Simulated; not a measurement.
# (HMg-mu-F)2 (Mg₂H₂F₂): a spread of methods and bases

Aim: run (HMg-mu-F)2 (Mg₂H₂F₂) under a spread of inputs, and see what each costs and gives.

Program: an electronic-structure code, Gaussian basis. Level of theory: the settings change from run to run. These are calculated values, not measurements.

### Step 1. The relaxed structure

The structure was relaxed beforehand with PBE0-D4 in a triple-zeta def2 set.

6 atoms, charge 0, spin multiplicity 1.

Atoms are counted from 1 here; the program's logs count them from 0.

Bond lengths: Mg1–H2 1.692 Å, Mg1–F3 1.911 Å, Mg1–F6 1.911 Å, F3–Mg4 1.911 Å, Mg4–H5 1.692 Å, Mg4–F6 1.911 Å. Angles: H2–Mg1–F3 139.2°, H2–Mg1–F6 139.2°, F3–Mg1–F6 81.6°, Mg1–F3–Mg4 98.4°, F3–Mg4–H5 139.2°, F3–Mg4–F6 81.6°, H5–Mg4–F6 139.2°, Mg1–F6–Mg4 98.4°.

### Step 2. HF/6-31++G**

Options: charge +1, multiplicity 2, atoms shaken by 0.03 Å.

The input, in.yaml:

```yaml
crystal:
  periodic: [false, false, false]
  atoms:
    - {symbol: Mg, position_ang: [-0.071901, -1.379409, 0.215138]}
    - {symbol: H, position_ang: [-0.216354, -3.091881, 0.468932]}
    - {symbol: F, position_ang: [-1.089695, -0.000671, -0.580524]}
    - {symbol: Mg, position_ang: [0.083307, 1.411845, -0.262095]}
    - {symbol: H, position_ang: [0.163681, 3.102553, -0.488242]}
    - {symbol: F, position_ang: [1.107860, -0.000640, 0.512705]}
basis:
  gaussian: {orbitals: "6-31++G**"}
total_charge: 1
magnetization: {spin_polarized: true, initial_magnetization: 1}
hamiltonian: {xc: {name: HF}}
scf: {omitted_lower_state_checks: [starts]}
output: {forces: true}
```

Started as:

```sh
$ dft run in.yaml --threads 4 --pin off --events-out ev --progress --plain --max-ram 3916MiB
```

Standard output:

```text
Functional definition: HF
  name "HF"
  cite "Fock, Z. Phys. 61, 126 (1930) doi:10.1007/BF01340294"
  parent pbe
  exchange = exact_x
  correlation = 0
these checks for a lower state are left out or cut short: starts
762 factors; integrals over basis functions are off by at most 5.5e-4 eV
mean field evaluation 1: about -16290.3973 eV, gradient 5.3e1 eV
mean field evaluation 2: about -16290.4772 eV, gradient 5.3e1 eV
mean field evaluation 4: about -16301.4279 eV, gradient 3.0e0 eV
mean field evaluation 8: about -16301.7893 eV, gradient 1.3e0 eV
mean field evaluation 16: about -16302.0292 eV, gradient 1.4e-5 eV
mean field -16302.02922183 eV, -599.0885239901 hartree, gradient 3.3e-5 eV, S^2 0.750107; 0 other end points of the search recorded, 0 dependent functions left out
the calculation of the forces begins
reference -16302.02922183 eV, -599.0885239901 hartree; 22, 21 occupied and 74, 75 virtual orbitals, 762 factors
Total energy: -16302.02922183 eV, -599.0885239901 hartree
Atom 0 at    -0.071901    -1.379409     0.215138 Å, force    -0.033433     3.086327    -0.649556 eV/Å
Atom 1 at    -0.216354    -3.091881     0.468932 Å, force    -0.176704    -2.074572     0.308691 eV/Å
Atom 2 at    -1.089695    -0.000671    -0.580524 Å, force    -0.084904    -1.491500     0.270540 eV/Å
Atom 3 at     0.083307     1.411845    -0.262095 Å, force     0.282130     1.533552    -0.146356 eV/Å
Atom 4 at     0.163681     3.102553    -0.488242 Å, force     0.008515    -0.216872     0.031334 eV/Å
Atom 5 at     1.107860    -0.000640     0.512705 Å, force     0.004395    -0.836935     0.185346 eV/Å
Dipole moment:    -0.142865    -2.460419     0.400855 e Å
Checks for a lower state left out: starts
```

Wall time 1.1 s (4 threads of Intel Xeon Platinum 8259CL at 2.50GHz, shared host).

Largest force 3.154 eV/Å, ⟨S²⟩ 0.750.

### Step 3. B97/def2-SVP

Set apart from the defaults: atoms shaken by 0.15 Å.

The input, in.yaml:

```yaml
crystal:
  periodic: [false, false, false]
  atoms:
    - {symbol: Mg, position_ang: [-0.126242, -1.243976, 0.005591]}
    - {symbol: H, position_ang: [-0.103060, -3.183279, 0.615788]}
    - {symbol: F, position_ang: [-0.900970, -0.207259, -0.618112]}
    - {symbol: Mg, position_ang: [0.179197, 1.258608, -0.280933]}
    - {symbol: H, position_ang: [0.068533, 3.107902, -0.142509]}
    - {symbol: F, position_ang: [1.321539, 0.075469, 0.442954]}
basis:
  gaussian: {orbitals: def2-SVP}
hamiltonian: {xc: {name: B97}}
```

Same command.

Standard output:

```text
Functional definition: B97
  name "B97"
  cite "Becke, J. Chem. Phys. 107, 8554 (1997) doi:10.1063/1.475007"
  parameter cx = 0.1943
  parameter cx0 = 0.8094
  parameter cx1 = 0.5073
  parameter cx2 = 0.7481
  parameter css0 = 0.1737
  parameter css1 = 2.3487
  parameter css2 = -2.4868
  parameter cos0 = 0.9454
  parameter cos1 = 0.7471
  parameter cos2 = -4.5961
  exchange = spin_sum(e_x_unif_s*poly(b97_u_x, cx0, cx1, cx2)) + cx*exact_x
  correlation = spin_sum(e_c_pw_same_spin*poly(b97_u_same, css0, css1, css2))
      + integral(e_c_pw_opposite_spin*poly(b97_u_opposite, cos0, cos1, cos2))
662 factors; integrals over basis functions are off by at most 4.6e-4 eV
mean field evaluation 1: about -16339.9955 eV, gradient 5.4e1 eV
mean field evaluation 2: about -16334.5770 eV, gradient 8.3e1 eV
mean field evaluation 4: about -16344.9379 eV, gradient 2.5e0 eV
mean field evaluation 8: about -16345.0815 eV, gradient 1.2e-1 eV
mean field evaluation 16: about -16345.0815 eV, gradient 6.3e-5 eV
mean field -16345.08150790 eV, -600.6706663212 hartree, gradient 6.3e-5 eV, S^2 0.000000; 0 other end points of the search recorded, 0 dependent functions left out
reference -16345.08154681 eV, -600.6706677511 hartree; 22, 22 occupied and 52, 52 virtual orbitals, 662 factors
Total energy: -16345.08154681 eV, -600.6706677511 hartree
```

Run time: 2.8 s. Hardware: 4 threads of Intel Xeon Platinum 8259CL at 2.50GHz, shared host.

### Step 4. r2SCAN50/aug-cc-pVDZ

Options: the search for lower states set to off.

The input, in.yaml:

```yaml
crystal:
  periodic: [false, false, false]
  atoms:
    - {symbol: Mg, position_ang: [-0.098649, -1.427600, 0.214249]}
    - {symbol: H, position_ang: [-0.216731, -3.095674, 0.471172]}
    - {symbol: F, position_ang: [-1.114839, -0.007275, -0.561232]}
    - {symbol: Mg, position_ang: [0.099609, 1.427158, -0.216652]}
    - {symbol: H, position_ang: [0.213625, 3.096966, -0.463963]}
    - {symbol: F, position_ang: [1.116996, 0.006414, 0.556426]}
basis:
  gaussian: {orbitals: aug-cc-pVDZ}
hamiltonian: {xc: {name: r2SCAN50}}
scf: {lower_state_search: off}
output: {forces: true}
```

Launched as before.

Standard output:

```text
Functional definition: r2SCAN50
  name "r2SCAN50"
  cite "Bursch, Neugebauer, Ehlert & Grimme, J. Chem. Phys. 156, 134105 (2022) doi:10.1063/5.0086040"
  cite "Furness, Kaplan, Ning, Perdew & Sun, J. Phys. Chem. Lett. 11, 8208 (2020) doi:10.1021/acs.jpclett.0c02405"
  cite "Furness, Kaplan, Ning, Perdew & Sun, J. Phys. Chem. Lett. 11, 9248 (2020) doi:10.1021/acs.jpclett.0c03077"
  parent r2scan
  parameter a = 0.5
  parameter k0 = 0.174
  parameter k1 = 0.065
  parameter a1 = 4.9479
  exchange = (1 - a)*r2scan_x(k0 = k0, k1 = k1, a1 = a1) + a*exact_x
  correlation = r2scan_c
these checks for a lower state are left out or cut short: stability, starts, cluster_reference, orbital_swaps, neighbouring_geometries, increment
1110 factors; integrals over basis functions are off by at most 4.1e-4 eV
mean field evaluation 1: about -16351.9097 eV, gradient 4.6e1 eV
mean field evaluation 2: about -16351.5215 eV, gradient 5.1e1 eV
mean field evaluation 4: about -16355.2448 eV, gradient 9.8e-1 eV
mean field evaluation 8: about -16355.4231 eV, gradient 4.4e-2 eV
mean field evaluation 16: about -16355.4232 eV, gradient 1.0e-5 eV
mean field -16355.42315143 eV, -601.0507147110 hartree, gradient 6.5e-7 eV, S^2 0.000000; 0 other end points of the search recorded, 0 dependent functions left out
the calculation of the forces begins
reference -16355.42316656 eV, -601.0507152669 hartree; 22, 22 occupied and 96, 96 virtual orbitals, 1110 factors
Total energy: -16355.42316656 eV, -601.0507152669 hartree
Atom 0 at    -0.098649    -1.427600     0.214249 Å, force     0.023101     0.337675    -0.049757 eV/Å
Atom 1 at    -0.216731    -3.095674     0.471172 Å, force     0.003295     0.040857    -0.007486 eV/Å
Atom 2 at    -1.114839    -0.007275    -0.561232 Å, force     0.287179     0.001628     0.144100 eV/Å
Atom 3 at     0.099609     1.427158    -0.216652 Å, force    -0.023500    -0.337072     0.051832 eV/Å
Atom 4 at     0.213625     3.096966    -0.463963 Å, force    -0.002507    -0.041258     0.005045 eV/Å
Atom 5 at     1.116996     0.006414     0.556426 Å, force    -0.287568    -0.001830    -0.143734 eV/Å
Dipole moment:     0.001594    -0.000736    -0.003947 e Å
Checks for a lower state left out: stability, starts, cluster_reference, orbital_swaps, neighbouring_geometries, increment
```

It took 3.1 s on 4 threads of Intel Xeon Platinum 8259CL at 2.50GHz, shared host.

Largest force 0.342 eV/Å, dipole 0.02 D.

### Step 5. The runs in one table

| level | charge | multiplicity | geometry | functions | energy (eV) | time |
| --- | --- | --- | --- | --- | --- | --- |
| HF/6-31++G** | 1 | 2 | shaken | 96 | -16302.029 | 1.1 s |
| B97/def2-SVP | 0 | 1 | shaken | 74 | -16345.082 | 2.8 s |
| r2SCAN50/aug-cc-pVDZ | 0 | 1 | relaxed | 118 | -16355.423 | 3.1 s |

### Step 6. Results

```
quantity                        value
    runs                            3
quickest          HF/6-31++G**, 1.1 s
 slowest  r2SCAN50/aug-cc-pVDZ, 3.1 s
```

In words: The runs differ in state or geometry as well as level, so their energies can't be set against each other. r2SCAN50/aug-cc-pVDZ took 3 times as long as HF/6-31++G**. The jobs differ in tasks and options as well as level. At the PBE0-D4/def2-TZVP geometry and in the same state, the sound runs without point charges leave forces up to 0.34 eV/Å (r2SCAN50/aug-cc-pVDZ).
